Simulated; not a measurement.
We consider chalcopyrite AgGaSe2, described by PBE-D4 (PAW).

Run with plane-wave cutoff 520 eV, 8×8×8 k mesh, Fermi–Dirac smearing 0.01 eV, no spin polarisation, scalar-relativistic PAW data made under PBE.

Shape and atoms are relaxed at each volume.

The direct gap at Γ against volume; x = 100 ln(V/24.543 Å³). One gap is withheld.

| V (Å³/atom) | x | gap (eV) |
|---|---|---|
| 23.561 | -4.08 | 0.443 |
| 24.052 | -2.02 | 0.386 |
| 24.543 | 0.00 | 0.332 |
| 25.033 | 1.98 | 0.282 |
| 25.524 | 3.92 | ? |

Q: Fit a straight line to the rows shown, give the volume deformation potential and predict the withheld gap.

A: Means of the 4 rows: x̄ = -1.030, ȳ = 0.3608 eV. Σ(x − x̄)(y − ȳ) = -0.5425 and Σ(x − x̄)² = 20.404, so the slope is -0.0266 eV per unit of x, and dE_g/d ln V = -2.7 eV. At x = 3.92: 0.3608 + (-0.0266) × (3.92 − (-1.030)) = 0.229 eV. The run gives 0.236 eV, 0.007 eV above the line, as the curve bends the same way over all rows.

Measured, for comparison: band gap 1.83 eV (temperature not stated, no zero-point or thermal correction, direct or pseudo-direct at Γ; as tabulated in Ghosh et al. (2024), arXiv:2401.16805).

Spin–orbit coupling is not included.

Note: the bulk modulus comes from volumes at which shape and atoms were relaxed.
